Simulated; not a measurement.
**BSiH₃ (triplet): PBE, r2SCAN, PBE0 over a scan of the distance B1–H4 along a hydrogen transfer, cc-pVDZ**

How well do these functionals follow the top wave-function level for BSiH₃ (triplet) over a scan of the distance B1–H4 along a hydrogen transfer?

Program: an electronic-structure code, Gaussian basis. Level of theory: cc-pVDZ, all electrons in the functionals. These are calculated values, not measurements.

The runs, in order: PBE, r2SCAN, PBE0, at 1.110 Å; 1.194 Å; 1.241 Å; 1.288 Å; 1.336 Å; 1.383 Å; 1.430 Å; 1.478 Å; 1.525 Å.

12 further runs of the same task are left out: 4 for a known fault of the program, 6 that didn't finish, 2 set aside as unsound or not needed.

## 1. The geometry

The geometry derives from fragments relaxed apart (PBE0/def2-TZVP) and kept rigid, so it is no stationary point. A hydrogen atom is moved between rigid fragments.

5 atoms, charge 0, spin multiplicity 3.

Atoms are counted from 1 here; the program's logs count them from 0.

Bond lengths: B1–H2 1.193 Å, B1–H3 1.193 Å, B1–H4 1.193 Å. Angles: H2–B1–H3 120.0°, H2–B1–H4 120.0°, H3–B1–H4 120.0°.

No dispersion term is added.

The geometry shown and the zero of energy belong to the point 1.194 Å. The yardstick, UCCSDT(Q), and other wave-function levels (R restricted, U unrestricted, valence and pair active spaces) come from earlier runs.

## 2. PBE, 1.110 Å

The input, in.yaml:

```yaml
crystal:
  periodic: [false, false, false]
  atoms:
    - {symbol: B, position_ang: [-1.984464, 0.000000, 0.000000]}
    - {symbol: H, position_ang: [-2.581198, 1.033571, 0.000000]}
    - {symbol: H, position_ang: [-2.581198, -1.033571, 0.000000]}
    - {symbol: H, position_ang: [-0.874464, 0.000000, 0.000000]}
    - {symbol: Si, position_ang: [0.980536, 0.000000, 0.000000]}
basis:
  gaussian: {orbitals: cc-pVDZ}
magnetization: {spin_polarized: true, initial_magnetization: 2}
hamiltonian: {xc: {name: PBE}}
output: {orbitals: {seedname: orbitals}}
```

Launch:

```
$ dft run in.yaml --threads 1 --pin off --events-out ev --progress --plain --max-ram 2393MiB
```

Standard output (excerpt; [...] marks lines left out):

```text
Functional definition: PBE
  name "PBE"
  cite "Perdew, Burke & Ernzerhof, Phys. Rev. Lett. 77, 3865 (1996) doi:10.1103/PhysRevLett.77.3865"
  parent pbe
[...]
566 factors; their error is unknown
[...]
mean field -8592.52008333 eV, -315.7692888429 hartree, gradient 5.4e-5 eV, S^2 2.005167; 8 other end points of the search recorded, 0 dependent functions left out
reference -8592.52011430 eV, -315.7692899813 hartree; 12, 10 occupied and 35, 37 virtual orbitals, 566 factors
Total energy: -8592.52011430 eV, -315.7692899813 hartree
```

Run time: 1.6 s. Hardware: 1 thread of AMD EPYC 9R45, shared host.

From the report: ⟨S²⟩ of the determinant 2.005 (pure triplet: 2.00).

## 3. PBE, 1.194 Å

The input, in.yaml:

```yaml
crystal:
  periodic: [false, false, false]
  atoms:
    - {symbol: B, position_ang: [-1.986471, 0.000000, 0.000000]}
    - {symbol: H, position_ang: [-2.583204, 1.033571, 0.000000]}
    - {symbol: H, position_ang: [-2.583204, -1.033571, 0.000000]}
    - {symbol: H, position_ang: [-0.793006, 0.000000, 0.000000]}
    - {symbol: Si, position_ang: [0.978529, 0.000000, 0.000000]}
basis:
  gaussian: {orbitals: cc-pVDZ}
magnetization: {spin_polarized: true, initial_magnetization: 2}
hamiltonian: {xc: {name: PBE}}
output: {orbitals: {seedname: orbitals}}
```

Launched as before.

Standard output (excerpt; [...] marks lines left out):

```text
Functional definition: PBE
  name "PBE"
  cite "Perdew, Burke & Ernzerhof, Phys. Rev. Lett. 77, 3865 (1996) doi:10.1103/PhysRevLett.77.3865"
  parent pbe
[...]
566 factors; their error is unknown
[...]
mean field -8592.70708042 eV, -315.7761608592 hartree, gradient 1.2e-5 eV, S^2 2.005402; 8 other end points of the search recorded, 0 dependent functions left out
reference -8592.70711105 eV, -315.7761619852 hartree; 12, 10 occupied and 35, 37 virtual orbitals, 566 factors
Total energy: -8592.70711105 eV, -315.7761619852 hartree
```

Run time: 2.1 s. Hardware: 1 thread of AMD EPYC 9R45, shared host.

From the report: ⟨S²⟩ of the determinant 2.005 (pure triplet: 2.00).

## 4. PBE, 1.241 Å

The input, in.yaml:

```yaml
crystal:
  periodic: [false, false, false]
  atoms:
    - {symbol: B, position_ang: [-1.987614, 0.000000, 0.000000]}
    - {symbol: H, position_ang: [-2.584347, 1.033571, 0.000000]}
    - {symbol: H, position_ang: [-2.584347, -1.033571, 0.000000]}
    - {symbol: H, position_ang: [-0.746614, 0.000000, 0.000000]}
    - {symbol: Si, position_ang: [0.977386, 0.000000, 0.000000]}
basis:
  gaussian: {orbitals: cc-pVDZ}
magnetization: {spin_polarized: true, initial_magnetization: 2}
hamiltonian: {xc: {name: PBE}}
output: {orbitals: {seedname: orbitals}}
```

Same command.

Standard output (excerpt; [...] marks lines left out):

```text
Functional definition: PBE
  name "PBE"
  cite "Perdew, Burke & Ernzerhof, Phys. Rev. Lett. 77, 3865 (1996) doi:10.1103/PhysRevLett.77.3865"
  parent pbe
[...]
566 factors; their error is unknown
[...]
mean field -8592.72553318 eV, -315.7768389859 hartree, gradient 2.7e-5 eV, S^2 2.005523; 8 other end points of the search recorded, 0 dependent functions left out
reference -8592.72556363 eV, -315.7768401048 hartree; 12, 10 occupied and 35, 37 virtual orbitals, 566 factors
Total energy: -8592.72556363 eV, -315.7768401048 hartree
```

Run time: 2.1 s. Hardware: 1 thread of AMD EPYC 9R45, shared host.

From the report: ⟨S²⟩ of the determinant 2.006 (pure triplet: 2.00).

From 1.194 Å: -0.018 eV.

## 5. PBE, 1.288 Å

The input, in.yaml:

```yaml
crystal:
  periodic: [false, false, false]
  atoms:
    - {symbol: B, position_ang: [-1.988744, 0.000000, 0.000000]}
    - {symbol: H, position_ang: [-2.585477, 1.033571, 0.000000]}
    - {symbol: H, position_ang: [-2.585477, -1.033571, 0.000000]}
    - {symbol: H, position_ang: [-0.700744, 0.000000, 0.000000]}
    - {symbol: Si, position_ang: [0.976256, 0.000000, 0.000000]}
basis:
  gaussian: {orbitals: cc-pVDZ}
magnetization: {spin_polarized: true, initial_magnetization: 2}
hamiltonian: {xc: {name: PBE}}
output: {orbitals: {seedname: orbitals}}
```

Same command.

Standard output (excerpt; [...] marks lines left out):

```text
Functional definition: PBE
  name "PBE"
  cite "Perdew, Burke & Ernzerhof, Phys. Rev. Lett. 77, 3865 (1996) doi:10.1103/PhysRevLett.77.3865"
  parent pbe
[...]
566 factors; their error is unknown
[...]
mean field -8592.69347064 eV, -315.7756607092 hartree, gradient 7.3e-6 eV, S^2 2.005633; 8 other end points of the search recorded, 0 dependent functions left out
reference -8592.69350091 eV, -315.7756618216 hartree; 12, 10 occupied and 35, 37 virtual orbitals, 566 factors
Total energy: -8592.69350091 eV, -315.7756618216 hartree
```

It took 2.2 s on 1 thread of AMD EPYC 9R45, shared host.

From the report: ⟨S²⟩ of the determinant 2.006 (pure triplet: 2.00).

From 1.194 Å: +0.014 eV.

## 6. PBE, 1.336 Å

The input, in.yaml:

```yaml
crystal:
  periodic: [false, false, false]
  atoms:
    - {symbol: B, position_ang: [-1.989898, 0.000000, 0.000000]}
    - {symbol: H, position_ang: [-2.586632, 1.033571, 0.000000]}
    - {symbol: H, position_ang: [-2.586632, -1.033571, 0.000000]}
    - {symbol: H, position_ang: [-0.653898, 0.000000, 0.000000]}
    - {symbol: Si, position_ang: [0.975102, 0.000000, 0.000000]}
basis:
  gaussian: {orbitals: cc-pVDZ}
magnetization: {spin_polarized: true, initial_magnetization: 2}
hamiltonian: {xc: {name: PBE}}
output: {orbitals: {seedname: orbitals}}
```

The command is unchanged.

Standard output (excerpt; [...] marks lines left out):

```text
Functional definition: PBE
  name "PBE"
  cite "Perdew, Burke & Ernzerhof, Phys. Rev. Lett. 77, 3865 (1996) doi:10.1103/PhysRevLett.77.3865"
  parent pbe
[...]
566 factors; their error is unknown
[...]
mean field -8592.61574665 eV, -315.7728044053 hartree, gradient 1.2e-5 eV, S^2 2.005736; 8 other end points of the search recorded, 0 dependent functions left out
reference -8592.61577676 eV, -315.7728055117 hartree; 12, 10 occupied and 35, 37 virtual orbitals, 566 factors
Total energy: -8592.61577676 eV, -315.7728055117 hartree
```

Wall time 2.2 s (1 thread of AMD EPYC 9R45, shared host).

From the report: ⟨S²⟩ of the determinant 2.006 (pure triplet: 2.00).

From 1.194 Å: +0.091 eV.

## 7. PBE, 1.383 Å

The input, in.yaml:

```yaml
crystal:
  periodic: [false, false, false]
  atoms:
    - {symbol: B, position_ang: [-1.991028, 0.000000, 0.000000]}
    - {symbol: H, position_ang: [-2.587762, 1.033571, 0.000000]}
    - {symbol: H, position_ang: [-2.587762, -1.033571, 0.000000]}
    - {symbol: H, position_ang: [-0.608028, 0.000000, 0.000000]}
    - {symbol: Si, position_ang: [0.973972, 0.000000, 0.000000]}
basis:
  gaussian: {orbitals: cc-pVDZ}
magnetization: {spin_polarized: true, initial_magnetization: 2}
hamiltonian: {xc: {name: PBE}}
output: {orbitals: {seedname: orbitals}}
```

Same command.

Standard output (excerpt; [...] marks lines left out):

```text
Functional definition: PBE
  name "PBE"
  cite "Perdew, Burke & Ernzerhof, Phys. Rev. Lett. 77, 3865 (1996) doi:10.1103/PhysRevLett.77.3865"
  parent pbe
[...]
566 factors; their error is unknown
[...]
mean field -8592.49948845 eV, -315.7685319952 hartree, gradient 1.3e-5 eV, S^2 2.005829; 8 other end points of the search recorded, 0 dependent functions left out
reference -8592.49951842 eV, -315.7685330967 hartree; 12, 10 occupied and 35, 37 virtual orbitals, 566 factors
Total energy: -8592.49951842 eV, -315.7685330967 hartree
```

Run time: 2 s. Hardware: 1 thread of AMD EPYC 9R45, shared host.

From the report: ⟨S²⟩ of the determinant 2.006 (pure triplet: 2.00).

From 1.194 Å: +0.208 eV.

## 8. PBE, 1.430 Å

The input, in.yaml:

```yaml
crystal:
  periodic: [false, false, false]
  atoms:
    - {symbol: B, position_ang: [-1.992158, 0.000000, 0.000000]}
    - {symbol: H, position_ang: [-2.588892, 1.033571, 0.000000]}
    - {symbol: H, position_ang: [-2.588892, -1.033571, 0.000000]}
    - {symbol: H, position_ang: [-0.562158, 0.000000, 0.000000]}
    - {symbol: Si, position_ang: [0.972842, 0.000000, 0.000000]}
basis:
  gaussian: {orbitals: cc-pVDZ}
magnetization: {spin_polarized: true, initial_magnetization: 2}
hamiltonian: {xc: {name: PBE}}
output: {orbitals: {seedname: orbitals}}
```

Same command.

Standard output (excerpt; [...] marks lines left out):

```text
Functional definition: PBE
  name "PBE"
  cite "Perdew, Burke & Ernzerhof, Phys. Rev. Lett. 77, 3865 (1996) doi:10.1103/PhysRevLett.77.3865"
  parent pbe
[...]
566 factors; their error is unknown
[...]
mean field -8592.34496462 eV, -315.7628533491 hartree, gradient 4.2e-5 eV, S^2 2.005914; 8 other end points of the search recorded, 0 dependent functions left out
reference -8592.34499448 eV, -315.7628544466 hartree; 12, 10 occupied and 35, 37 virtual orbitals, 566 factors
Total energy: -8592.34499448 eV, -315.7628544466 hartree
```

Run time: 2.4 s. Hardware: 1 thread of AMD EPYC 9R45, shared host.

From the report: ⟨S²⟩ of the determinant 2.006 (pure triplet: 2.00).

From 1.194 Å: +0.362 eV.

## 9. PBE, 1.478 Å

The input, in.yaml:

```yaml
crystal:
  periodic: [false, false, false]
  atoms:
    - {symbol: B, position_ang: [-1.993313, 0.000000, 0.000000]}
    - {symbol: H, position_ang: [-2.590046, 1.033571, 0.000000]}
    - {symbol: H, position_ang: [-2.590046, -1.033571, 0.000000]}
    - {symbol: H, position_ang: [-0.515313, 0.000000, 0.000000]}
    - {symbol: Si, position_ang: [0.971687, 0.000000, 0.000000]}
basis:
  gaussian: {orbitals: cc-pVDZ}
magnetization: {spin_polarized: true, initial_magnetization: 2}
hamiltonian: {xc: {name: PBE}}
output: {orbitals: {seedname: orbitals}}
```

The command is unchanged.

Standard output (excerpt; [...] marks lines left out):

```text
Functional definition: PBE
  name "PBE"
  cite "Perdew, Burke & Ernzerhof, Phys. Rev. Lett. 77, 3865 (1996) doi:10.1103/PhysRevLett.77.3865"
  parent pbe
[...]
566 factors; their error is unknown
[...]
mean field -8592.14679196 eV, -315.7555706382 hartree, gradient 5.1e-5 eV, S^2 2.005997; 8 other end points of the search recorded, 0 dependent functions left out
reference -8592.14682174 eV, -315.7555717327 hartree; 12, 10 occupied and 35, 37 virtual orbitals, 566 factors
Total energy: -8592.14682174 eV, -315.7555717327 hartree
```

Run time: 2.2 s. Hardware: 1 thread of AMD EPYC 9R45, shared host.

From the report: ⟨S²⟩ of the determinant 2.006 (pure triplet: 2.00).

From 1.194 Å: +0.560 eV.

## 10. PBE, 1.525 Å

The input, in.yaml:

```yaml
crystal:
  periodic: [false, false, false]
  atoms:
    - {symbol: B, position_ang: [-1.994443, 0.000000, 0.000000]}
    - {symbol: H, position_ang: [-2.591176, 1.033571, 0.000000]}
    - {symbol: H, position_ang: [-2.591176, -1.033571, 0.000000]}
    - {symbol: H, position_ang: [-0.469443, 0.000000, 0.000000]}
    - {symbol: Si, position_ang: [0.970557, 0.000000, 0.000000]}
basis:
  gaussian: {orbitals: cc-pVDZ}
magnetization: {spin_polarized: true, initial_magnetization: 2}
hamiltonian: {xc: {name: PBE}}
output: {orbitals: {seedname: orbitals}}
```

Same command.

Standard output (excerpt; [...] marks lines left out):

```text
Functional definition: PBE
  name "PBE"
  cite "Perdew, Burke & Ernzerhof, Phys. Rev. Lett. 77, 3865 (1996) doi:10.1103/PhysRevLett.77.3865"
  parent pbe
[...]
566 factors; their error is unknown
[...]
mean field -8591.91010989 eV, -315.7468727325 hartree, gradient 1.5e-5 eV, S^2 2.006075; 8 other end points of the search recorded, 0 dependent functions left out
reference -8591.91013961 eV, -315.7468738249 hartree; 12, 10 occupied and 35, 37 virtual orbitals, 566 factors
Total energy: -8591.91013961 eV, -315.7468738249 hartree
```

Wall time 2.4 s (1 thread of AMD EPYC 9R45, shared host).

From the report: ⟨S²⟩ of the determinant 2.006 (pure triplet: 2.00).

From 1.194 Å: +0.797 eV.

## 11. r2SCAN, 1.110 Å

The input, in.yaml:

```yaml
crystal:
  periodic: [false, false, false]
  atoms:
    - {symbol: B, position_ang: [-1.984464, 0.000000, 0.000000]}
    - {symbol: H, position_ang: [-2.581198, 1.033571, 0.000000]}
    - {symbol: H, position_ang: [-2.581198, -1.033571, 0.000000]}
    - {symbol: H, position_ang: [-0.874464, 0.000000, 0.000000]}
    - {symbol: Si, position_ang: [0.980536, 0.000000, 0.000000]}
basis:
  gaussian: {orbitals: cc-pVDZ}
magnetization: {spin_polarized: true, initial_magnetization: 2}
hamiltonian: {xc: {name: r2SCAN}}
output: {forces: true}
```

Launched as before.

Standard output:

```text
Functional definition: r2SCAN
  name "r2SCAN"
  cite "Furness, Kaplan, Ning, Perdew & Sun, J. Phys. Chem. Lett. 11, 8208 (2020) doi:10.1021/acs.jpclett.0c02405"
  cite "Furness, Kaplan, Ning, Perdew & Sun, J. Phys. Chem. Lett. 11, 9248 (2020) doi:10.1021/acs.jpclett.0c03077"
  parent r2scan
  parameter k0 = 0.174
  parameter k1 = 0.065
  parameter a1 = 4.9479
  exchange = r2scan_x(k0 = k0, k1 = k1, a1 = a1)
  correlation = r2scan_c
566 factors; their error is unknown
mean field evaluation 1: about -8589.7121 eV, gradient 2.4e1 eV
mean field evaluation 2: about -8505.8862 eV, gradient 7.6e1 eV
mean field evaluation 4: about -8596.2330 eV, gradient 6.0e0 eV
mean field evaluation 8: about -8596.6432 eV, gradient 1.4e-1 eV
mean field evaluation 16: about -8596.6241 eV, gradient 1.0e-4 eV
mean field evaluation 32: about -8593.1936 eV, gradient 1.2e1 eV
mean field -8596.62412026 eV, -315.9201094183 hartree, gradient 1.1e-5 eV, S^2 2.012129; 4 other end points of the search recorded, 0 dependent functions left out
the calculation of the forces begins
reference -8596.62413079 eV, -315.9201098054 hartree; 12, 10 occupied and 35, 37 virtual orbitals, 566 factors
Total energy: -8596.62413079 eV, -315.9201098054 hartree
Atom 0 at    -1.984464     0.000000     0.000000 Å, force    -3.425230     0.000000    -0.000000 eV/Å
Atom 1 at    -2.581198     1.033571     0.000000 Å, force     0.126760     0.274083     0.000000 eV/Å
Atom 2 at    -2.581198    -1.033571     0.000000 Å, force     0.126760    -0.274083     0.000000 eV/Å
Atom 3 at    -0.874464     0.000000     0.000000 Å, force     3.402115     0.000000     0.000000 eV/Å
Atom 4 at     0.980536     0.000000     0.000000 Å, force    -0.230406    -0.000000     0.000000 eV/Å
Dipole moment:    -0.162901     0.000000     0.000000 e Å
```

It took 2.3 s on 1 thread of AMD EPYC 9R45, shared host.

From the report: ⟨S²⟩ of the determinant 2.012 (pure triplet: 2.00).

## 12. r2SCAN, 1.194 Å

The input, in.yaml:

```yaml
crystal:
  periodic: [false, false, false]
  atoms:
    - {symbol: B, position_ang: [-1.986471, 0.000000, 0.000000]}
    - {symbol: H, position_ang: [-2.583204, 1.033571, 0.000000]}
    - {symbol: H, position_ang: [-2.583204, -1.033571, 0.000000]}
    - {symbol: H, position_ang: [-0.793006, 0.000000, 0.000000]}
    - {symbol: Si, position_ang: [0.978529, 0.000000, 0.000000]}
basis:
  gaussian: {orbitals: cc-pVDZ}
magnetization: {spin_polarized: true, initial_magnetization: 2}
hamiltonian: {xc: {name: r2SCAN}}
```

The command is unchanged.

Standard output (excerpt; [...] marks lines left out):

```text
Functional definition: r2SCAN
  name "r2SCAN"
  cite "Furness, Kaplan, Ning, Perdew & Sun, J. Phys. Chem. Lett. 11, 8208 (2020) doi:10.1021/acs.jpclett.0c02405"
  cite "Furness, Kaplan, Ning, Perdew & Sun, J. Phys. Chem. Lett. 11, 9248 (2020) doi:10.1021/acs.jpclett.0c03077"
  parent r2scan
[...]
566 factors; their error is unknown
[...]
mean field -8596.79053026 eV, -315.9262248732 hartree, gradient 1.4e-5 eV, S^2 2.012619; 7 other end points of the search recorded, 0 dependent functions left out
reference -8596.79054080 eV, -315.9262252606 hartree; 12, 10 occupied and 35, 37 virtual orbitals, 566 factors
Total energy: -8596.79054080 eV, -315.9262252606 hartree
```

It took 3.6 s on 1 thread of AMD EPYC 9R45, shared host.

From the report: ⟨S²⟩ of the determinant 2.013 (pure triplet: 2.00).

## 13. r2SCAN, 1.241 Å

The input, in.yaml:

```yaml
crystal:
  periodic: [false, false, false]
  atoms:
    - {symbol: B, position_ang: [-1.987614, 0.000000, 0.000000]}
    - {symbol: H, position_ang: [-2.584347, 1.033571, 0.000000]}
    - {symbol: H, position_ang: [-2.584347, -1.033571, 0.000000]}
    - {symbol: H, position_ang: [-0.746614, 0.000000, 0.000000]}
    - {symbol: Si, position_ang: [0.977386, 0.000000, 0.000000]}
basis:
  gaussian: {orbitals: cc-pVDZ}
magnetization: {spin_polarized: true, initial_magnetization: 2}
hamiltonian: {xc: {name: r2SCAN}}
output: {forces: true}
```

Same command.

Standard output:

```text
Functional definition: r2SCAN
  name "r2SCAN"
  cite "Furness, Kaplan, Ning, Perdew & Sun, J. Phys. Chem. Lett. 11, 8208 (2020) doi:10.1021/acs.jpclett.0c02405"
  cite "Furness, Kaplan, Ning, Perdew & Sun, J. Phys. Chem. Lett. 11, 9248 (2020) doi:10.1021/acs.jpclett.0c03077"
  parent r2scan
  parameter k0 = 0.174
  parameter k1 = 0.065
  parameter a1 = 4.9479
  exchange = r2scan_x(k0 = k0, k1 = k1, a1 = a1)
  correlation = r2scan_c
566 factors; their error is unknown
mean field evaluation 1: about -8590.9924 eV, gradient 2.2e1 eV
mean field evaluation 2: about -8516.7752 eV, gradient 7.1e1 eV
mean field evaluation 4: about -8596.5011 eV, gradient 5.2e0 eV
mean field evaluation 8: about -8596.8174 eV, gradient 1.4e-1 eV
mean field evaluation 16: about -8596.7976 eV, gradient 1.7e-4 eV
mean field evaluation 32: about -8593.9033 eV, gradient 1.1e1 eV
mean field evaluation 64: about -8594.5481 eV, gradient 4.5e0 eV
mean field -8596.79758475 eV, -315.9264841209 hartree, gradient 1.5e-5 eV, S^2 2.012805; 7 other end points of the search recorded, 0 dependent functions left out
the calculation of the forces begins
reference -8596.79759529 eV, -315.9264845082 hartree; 12, 10 occupied and 35, 37 virtual orbitals, 566 factors
Total energy: -8596.79759529 eV, -315.9264845082 hartree
Atom 0 at    -1.987614     0.000000     0.000000 Å, force    -0.212696    -0.000000     0.000000 eV/Å
Atom 1 at    -2.584347     1.033571     0.000000 Å, force     0.263211     0.342953    -0.000000 eV/Å
Atom 2 at    -2.584347    -1.033571     0.000000 Å, force     0.263211    -0.342953     0.000000 eV/Å
Atom 3 at    -0.746614     0.000000     0.000000 Å, force    -0.412166     0.000000    -0.000000 eV/Å
Atom 4 at     0.977386     0.000000     0.000000 Å, force     0.098440     0.000000     0.000000 eV/Å
Dipole moment:    -0.220861    -0.000000     0.000000 e Å
```

It took 4.1 s on 1 thread of AMD EPYC 9R45, shared host.

From the report: ⟨S²⟩ of the determinant 2.013 (pure triplet: 2.00).

From 1.194 Å: -0.007 eV.

## 14. r2SCAN, 1.288 Å

The input, in.yaml:

```yaml
crystal:
  periodic: [false, false, false]
  atoms:
    - {symbol: B, position_ang: [-1.988744, 0.000000, 0.000000]}
    - {symbol: H, position_ang: [-2.585477, 1.033571, 0.000000]}
    - {symbol: H, position_ang: [-2.585477, -1.033571, 0.000000]}
    - {symbol: H, position_ang: [-0.700744, 0.000000, 0.000000]}
    - {symbol: Si, position_ang: [0.976256, 0.000000, 0.000000]}
basis:
  gaussian: {orbitals: cc-pVDZ}
magnetization: {spin_polarized: true, initial_magnetization: 2}
hamiltonian: {xc: {name: r2SCAN}}
output: {forces: true}
```

The command is unchanged.

Standard output:

```text
Functional definition: r2SCAN
  name "r2SCAN"
  cite "Furness, Kaplan, Ning, Perdew & Sun, J. Phys. Chem. Lett. 11, 8208 (2020) doi:10.1021/acs.jpclett.0c02405"
  cite "Furness, Kaplan, Ning, Perdew & Sun, J. Phys. Chem. Lett. 11, 9248 (2020) doi:10.1021/acs.jpclett.0c03077"
  parent r2scan
  parameter k0 = 0.174
  parameter k1 = 0.065
  parameter a1 = 4.9479
  exchange = r2scan_x(k0 = k0, k1 = k1, a1 = a1)
  correlation = r2scan_c
566 factors; their error is unknown
mean field evaluation 1: about -8591.3528 eV, gradient 2.1e1 eV
mean field evaluation 2: about -8520.0803 eV, gradient 6.8e1 eV
mean field evaluation 4: about -8596.4943 eV, gradient 4.9e0 eV
mean field evaluation 8: about -8596.7749 eV, gradient 1.6e-1 eV
mean field evaluation 16: about -8596.7549 eV, gradient 2.1e-4 eV
mean field evaluation 32: about -8595.6360 eV, gradient 1.7e0 eV
mean field evaluation 64: about -8594.9801 eV, gradient 1.1e0 eV
mean field -8596.75485801 eV, -315.9249139423 hartree, gradient 2.3e-5 eV, S^2 2.012931; 7 other end points of the search recorded, 0 dependent functions left out
the calculation of the forces begins
reference -8596.75486855 eV, -315.9249143294 hartree; 12, 10 occupied and 35, 37 virtual orbitals, 566 factors
Total energy: -8596.75486855 eV, -315.9249143294 hartree
Atom 0 at    -1.988744     0.000000     0.000000 Å, force     0.443305     0.000000    -0.000000 eV/Å
Atom 1 at    -2.585477     1.033571     0.000000 Å, force     0.316088     0.370532     0.000000 eV/Å
Atom 2 at    -2.585477    -1.033571     0.000000 Å, force     0.316088    -0.370532     0.000000 eV/Å
Atom 3 at    -0.700744     0.000000     0.000000 Å, force    -1.382082     0.000000    -0.000000 eV/Å
Atom 4 at     0.976256     0.000000     0.000000 Å, force     0.306601    -0.000000     0.000000 eV/Å
Dipole moment:    -0.237763    -0.000000    -0.000000 e Å
```

Run time: 3.4 s. Hardware: 1 thread of AMD EPYC 9R45, shared host.

From the report: ⟨S²⟩ of the determinant 2.013 (pure triplet: 2.00).

From 1.194 Å: +0.036 eV.

(Part 1 of 3 ends here.)
